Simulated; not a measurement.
# BH3 (triplet): correlated methods under varied settings at scale of all distances = 2.374

Aim: run BH3 (triplet) at one geometry under a spread of methods and options, and see what each costs and gives.

Program: an electronic-structure code, Gaussian basis. Level of theory: the settings change from run to run. These are calculated values, not measurements.

8 further runs of the same task are left out: 5 that didn't finish, 3 set aside as unsound or not needed.

**1. The geometry**

The geometry derives from a PBE0/def2-TZVP stationary point (not a proven minimum). All distances are scaled together.

4 atoms, charge 0, spin multiplicity 3.

Atoms are counted from 1 here; the program's logs count them from 0.

No contacts short enough for the rule that draws bonds.

**2. MRCISD+Q(6,5)/cc-pVDZ**

in.yaml reads:

```yaml
crystal:
  periodic: [false, false, false]
  atoms:
    - {symbol: B, position_ang: [-0.272741, 0.000021, 0.211409]}
    - {symbol: H, position_ang: [0.739319, 1.279794, -2.354740]}
    - {symbol: H, position_ang: [1.446935, -0.000114, 2.441948]}
    - {symbol: H, position_ang: [0.739122, -1.279903, -2.354743]}
basis:
  gaussian: {orbitals: cc-pVDZ, fitting: {mean_field: def2-universal-jkfit}}
magnetization: {spin_polarized: false, initial_magnetization: 2}
correlation: {method: fic_mrcisd_q, electrons: outside_noble_gas, active_space: {window: {electrons: 6, orbitals: 5}}}
```

On the command line:

```sh
dft run in.yaml --threads 1 --pin off --events-out ev --progress --plain --max-ram 2393MiB
```

The log of the run, shortened:

```text
Functional definition: HF
  name "HF"
  cite "Fock, Z. Phys. 61, 126 (1930) doi:10.1007/BF01340294"
  parent pbe
[...]
129 factors; integrals over basis functions are off by at most 6.6e-1 eV
[...]
mean field -706.31275268 eV, -25.9565149052 hartree, gradient 2.3e-6 eV, S^2 2.000000; 9 other end points of the search recorded, 0 dependent functions left out
reference -706.31275268 eV, -25.9565149052 hartree; 5, 3 occupied and 24, 26 virtual orbitals, 129 factors
state -708.41561560 eV, -26.0337936920 hartree
contracted CI cycle   1: correlation 0.00000000 eV, 0.0000000000 hartree, residual 7.26e0 eV
contracted CI cycle   2: correlation -1.53719250 eV, -0.0564907823 hartree, residual 2.17e0 eV
contracted CI cycle   3: correlation -1.69781628 eV, -0.0623935976 hartree, residual 1.05e0 eV
contracted CI cycle   4: correlation -1.72827823 eV, -0.0635130536 hartree, residual 3.64e-1 eV
contracted CI cycle   5: correlation -1.73174009 eV, -0.0636402744 hartree, residual 1.12e-1 eV
contracted CI cycle   6: correlation -1.73208042 eV, -0.0636527813 hartree, residual 5.10e-2 eV
contracted CI cycle   7: correlation -1.73221565 eV, -0.0636577508 hartree, residual 3.78e-2 eV
contracted CI cycle   8: correlation -1.73227837 eV, -0.0636600561 hartree, residual 1.96e-2 eV
contracted CI cycle   9: correlation -1.73229340 eV, -0.0636606084 hartree, residual 1.16e-2 eV
contracted CI cycle  10: correlation -1.73229831 eV, -0.0636607885 hartree, residual 6.10e-3 eV
contracted CI cycle  11: correlation -1.73229995 eV, -0.0636608491 hartree, residual 4.29e-3 eV
contracted CI cycle  12: correlation -1.73230088 eV, -0.0636608830 hartree, residual 3.08e-3 eV
contracted CI cycle  13: correlation -1.73230127 eV, -0.0636608974 hartree, residual 1.82e-3 eV
contracted CI cycle  14: correlation -1.73230141 eV, -0.0636609028 hartree, residual 1.22e-3 eV
contracted CI cycle  15: correlation -1.73230147 eV, -0.0636609049 hartree, residual 7.84e-4 eV
state -708.41561560 eV, -26.0337936920 hartree; corrected -710.27918481 eV, -26.1022785973 hartree
Total energy: -710.27918481 eV, -26.1022785973 hartree
```

Run time: 0.57 s. Hardware: 1 thread of Arm Neoverse V2, shared host.

From the report: 48 determinants; active occupations 2.00, 1.54, 1.00, 1.00, 0.46.

**3. CASSCF(4,5)/6-31++G****

in.yaml reads:

```yaml
crystal:
  periodic: [false, false, false]
  atoms:
    - {symbol: B, position_ang: [-0.272741, 0.000021, 0.211409]}
    - {symbol: H, position_ang: [0.739319, 1.279794, -2.354740]}
    - {symbol: H, position_ang: [1.446935, -0.000114, 2.441948]}
    - {symbol: H, position_ang: [0.739122, -1.279903, -2.354743]}
basis:
  gaussian: {orbitals: "6-31++G**"}
magnetization: {spin_polarized: false, initial_magnetization: 2}
hamiltonian: {pseudopotentials: {relativity: scalar}}
correlation: {active_space: {window: {electrons: 4, orbitals: 5}}}
```

Launched as before.

The log of the run:

```text
Functional definition: HF
  name "HF"
  cite "Fock, Z. Phys. 61, 126 (1930) doi:10.1007/BF01340294"
  parent pbe
  exchange = exact_x
  correlation = 0
329 factors; integrals over basis functions are off by at most 8.0e-4 eV
mean field evaluation 1: about -703.9731 eV, gradient 9.3e0 eV
mean field evaluation 2: about -703.9758 eV, gradient 9.3e0 eV
mean field evaluation 4: about -704.7661 eV, gradient 5.8e0 eV
mean field evaluation 8: about -705.3856 eV, gradient 5.8e-1 eV
mean field evaluation 16: about -705.3918 eV, gradient 1.6e-2 eV
mean field evaluation 32: about -706.0258 eV, gradient 2.4e-4 eV
mean field evaluation 64: about -704.1408 eV, gradient 2.2e0 eV
mean field evaluation 96: about -705.5965 eV, gradient 5.6e0 eV
mean field -706.48051095 eV, -25.9626799077 hartree, gradient 2.7e-6 eV, S^2 2.000000; 7 other end points of the search recorded, 0 dependent functions left out
reference -706.48051095 eV, -25.9626799077 hartree; 5, 3 occupied and 32, 34 virtual orbitals, 329 factors
state -708.49130736 eV, -26.0365753127 hartree
Total energy: -708.49130736 eV, -26.0365753127 hartree
Relativity: scalar
```

Run time: 1.5 s. Hardware: 1 thread of Arm Neoverse V2, shared host.

From the report: 100 determinants; active occupations 1.49, 1.00, 1.00, 0.45, 0.06.

**4. BCCD on ROHF/def2-SVP**

in.yaml: that of step 3 with these lines changed.

```diff
@@ -8,5 +8,5 @@
 basis:
-  gaussian: {orbitals: "6-31++G**"}
+  gaussian: {orbitals: def2-SVP}
 magnetization: {spin_polarized: false, initial_magnetization: 2}
-hamiltonian: {pseudopotentials: {relativity: scalar}}
-correlation: {active_space: {window: {electrons: 4, orbitals: 5}}}
+correlation: {method: bccd, electrons: outside_noble_gas}
+output: {forces: true}
```

Same command.

The log of the run, shortened:

```text
Functional definition: HF
  name "HF"
  cite "Fock, Z. Phys. 61, 126 (1930) doi:10.1007/BF01340294"
  parent pbe
[...]
301 factors; integrals over basis functions are off by at most 4.8e-4 eV
[...]
mean field -705.46481110 eV, -25.9253536268 hartree, gradient 2.5e-6 eV, S^2 2.000000; 12 other end points of the search recorded, 0 dependent functions left out
[...]
determinant -705.46481110 eV, -25.9253536268 hartree, with singles and doubles -709.14056351 eV, -26.0604350363 hartree
determinant -704.99108382 eV, -25.9079444701 hartree, with singles and doubles -709.03152135 eV, -26.0564278109 hartree
determinant -704.32154539 eV, -25.8833393868 hartree, with singles and doubles -708.93835526 eV, -26.0530040202 hartree
determinant -704.01384616 eV, -25.8720316488 hartree, with singles and doubles -708.68026056 eV, -26.0435192149 hartree
[...]
1 core orbitals not correlated: weight in the atoms' cores, before any rotation towards them, 1.000 or more for the frozen orbitals, at most 0.000 for the correlated occupied ones
reference -705.46481110 eV, -25.9253536268 hartree; 4, 2 occupied and 24, 26 virtual orbitals, 301 factors
second order -2.13000521 eV of doubles, -0.00218678 eV of singles
cycle   1  -3.71798033 eV  change   -4.4e-2 eV  update   1.3e-1
[...]
cycle  43  -3.65514965 eV  change   -4.4e-7 eV  update   9.5e-7
WARN: these amplitudes may be one of several solutions (largest doubles amplitude 0.39, level shift 0.51 eV)
[...]
Total energy: -709.11996075 eV, -26.0596778988 hartree
Atom 0 at    -0.272741     0.000021     0.211409 Å, force     0.534815    -0.000042     0.733066 eV/Å
Atom 1 at     0.739319     1.279794    -2.354740 Å, force     0.006068     0.163978    -0.006781 eV/Å
Atom 2 at     1.446935    -0.000114     2.441948 Å, force    -0.546925     0.000043    -0.719504 eV/Å
Atom 3 at     0.739122    -1.279903    -2.354743 Å, force     0.006043    -0.163979    -0.006781 eV/Å
Dipole moment:    -0.105980     0.000008    -0.137375 e Å
```

Wall time 4.2 s (1 thread of Arm Neoverse V2, shared host).

From the report: correlation -3.6551 eV; largest double amplitude 0.39. The report flags that the cluster equations may have other roots.

**5. NEVPT4(SD)(2,8)/cc-pVDZ**

in.yaml: that of step 4 with these lines changed.

```diff
@@ -8,5 +8,4 @@
 basis:
-  gaussian: {orbitals: def2-SVP}
+  gaussian: {orbitals: cc-pVDZ}
 magnetization: {spin_polarized: false, initial_magnetization: 2}
-correlation: {method: bccd, electrons: outside_noble_gas}
-output: {forces: true}
+correlation: {method: fic_nevpt4_sd, electrons: outside_noble_gas, active_space: {window: {electrons: 2, orbitals: 8}, states: [{multiplicity: 3, weights: [0.5, 1, 1]}], root: 0}}
```

Same command.

The log of the run, shortened:

```text
Functional definition: HF
  name "HF"
  cite "Fock, Z. Phys. 61, 126 (1930) doi:10.1007/BF01340294"
  parent pbe
[...]
479 factors; integrals over basis functions are off by at most 1.8e-7 eV
[...]
mean field -706.31221625 eV, -25.9564951915 hartree, gradient 2.7e-6 eV, S^2 2.000000; 9 other end points of the search recorded, 0 dependent functions left out
reference -706.31221625 eV, -25.9564951915 hartree; 5, 3 occupied and 24, 26 virtual orbitals, 479 factors
state -704.61869811 eV, -25.8942595480 hartree
state -704.23229102 eV, -25.8800593494 hartree
state -703.97326757 eV, -25.8705404128 hartree
state -704.61869811 eV, -25.8942595480 hartree; corrected -708.59667134 eV, -26.0404473676 hartree
state -704.23229102 eV, -25.8800593494 hartree; corrected -708.29636457 eV, -26.0294112976 hartree
state -703.97326757 eV, -25.8705404128 hartree; corrected -708.16356182 eV, -26.0245308863 hartree
WARN: 3 active orbitals are nearly empty or full. The corrections depend on them more than the energy does, and are more stable in an active space without them
Total energy: -708.59667134 eV, -26.0404473676 hartree
```

It took 4.3 s on 1 thread of Arm Neoverse V2, shared host.

From the report: 24 determinants; active occupations (of the averaged states) 1.00, 0.40, 0.40, 0.20, 0.00, 0.00, 0.00, 0.00. The report marks this result as in doubt.

**6. BCCD on UHF/cc-pVDZ**

in.yaml reads:

```yaml
crystal:
  periodic: [false, false, false]
  atoms:
    - {symbol: B, position_ang: [-0.272741, 0.000021, 0.211409]}
    - {symbol: H, position_ang: [0.739319, 1.279794, -2.354740]}
    - {symbol: H, position_ang: [1.446935, -0.000114, 2.441948]}
    - {symbol: H, position_ang: [0.739122, -1.279903, -2.354743]}
basis:
  gaussian: {orbitals: cc-pVDZ, fitting: {mean_field: def2-universal-jkfit}}
magnetization: {spin_polarized: true, initial_magnetization: 2}
correlation: {method: bccd, electrons: outside_noble_gas}
accuracy: high
```

Same command.

The log of the run, shortened:

```text
Functional definition: HF
  name "HF"
  cite "Fock, Z. Phys. 61, 126 (1930) doi:10.1007/BF01340294"
  parent pbe
[...]
129 factors; integrals over basis functions are off by at most 6.6e-1 eV
[...]
mean field -708.26459299 eV, -26.0282437132 hartree, gradient 1.2e-8 eV, S^2 2.971720; 28 other end points of the search recorded, 0 dependent functions left out
determinant -708.26459299 eV, -26.0282437132 hartree, with singles and doubles -709.90734234 eV, -26.0886136384 hartree
determinant -708.26136007 eV, -26.0281249058 hartree, with singles and doubles -709.95891422 eV, -26.0905088701 hartree
determinant -708.23196355 eV, -26.0270446036 hartree, with singles and doubles -709.90524115 eV, -26.0885364214 hartree
determinant -708.16393772 eV, -26.0245447004 hartree, with singles and doubles -709.79254003 eV, -26.0843947315 hartree
[...]
determinant -706.03456350 eV, -25.9462916411 hartree, with singles and doubles -706.43073014 eV, -25.9608504968 hartree
determinant -705.86446193 eV, -25.9400405239 hartree, with singles and doubles -706.25500391 eV, -25.9543926767 hartree
determinant -705.82890171 eV, -25.9387337099 hartree, with singles and doubles -706.20431415 eV, -25.9525298624 hartree
determinant -708.01900528 eV, -26.0192185316 hartree, with no singles and doubles
1 core orbitals not correlated: weight in the atoms' cores, before any rotation towards them, 1.000 or more for the frozen orbitals, at most 0.000 for the correlated occupied ones
reference -708.26136007 eV, -26.0281249058 hartree; 4, 2 occupied and 24, 26 virtual orbitals, 129 factors
second order -1.05075169 eV of doubles, -0.00000000 eV of singles
cycle   1  -1.80146906 eV  change   -2.1e-2 eV  update   2.5e-2
[...]
cycle  64  -1.77888855 eV  change   2.0e-10 eV  update  3.8e-10
Total energy: -710.04024862 eV, -26.0934978543 hartree
```

Run time: 6.5 s. Hardware: 1 thread of Arm Neoverse V2, shared host.

From the report: ⟨S²⟩ of the determinant 2.918 (pure triplet: 2.00); correlation -1.7789 eV; largest double amplitude 0.15. The determinant is far from a pure spin state, so its energy mixes those of several spin states (harmless only where they are near-degenerate, as at dissociation).

[end of part 1 of 2]
